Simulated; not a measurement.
Results of Hartree–Fock (plane waves, PAW) for rock-salt NaBr.

Settings: plane-wave cutoff 460 eV, 8×8×8 k mesh, Fermi–Dirac smearing 0.01 eV, scalar-relativistic PAW data made under PBE.

The direct gap at Γ against volume; x = 100 ln(V/29.170 Å³). One gap is withheld.

| V (Å³/atom) | x | gap (eV) |
|---|---|---|
| 27.712 | -5.13 | ? |
| 28.696 | -1.64 | 11.799 |
| 29.170 | 0.00 | 11.730 |
| 29.899 | 2.47 | 11.628 |
| 30.629 | 4.88 | 11.532 |

### Question
Fit a straight line to the rows shown, give the volume deformation potential and predict the withheld gap.

### Answer
Means of the 4 rows: x̄ = 1.427, ȳ = 11.6722 eV. Σ(x − x̄)(y − ȳ) = -1.0016 and Σ(x − x̄)² = 24.454, so the slope is -0.0410 eV per unit of x, and dE_g/d ln V = -4.1 eV. At x = -5.13: 11.6722 + (-0.0410) × (-5.13 − (1.427)) = 11.941 eV. The run gives 11.951 eV, 0.010 eV above the line, as the curve bends the same way over all rows.

Measured, for comparison: band gap 7.1 eV (temperature not stated, no zero-point or thermal correction; as tabulated in Aguado et al. (1998), arXiv:cond-mat/9809176).

Spin–orbit coupling is not included.
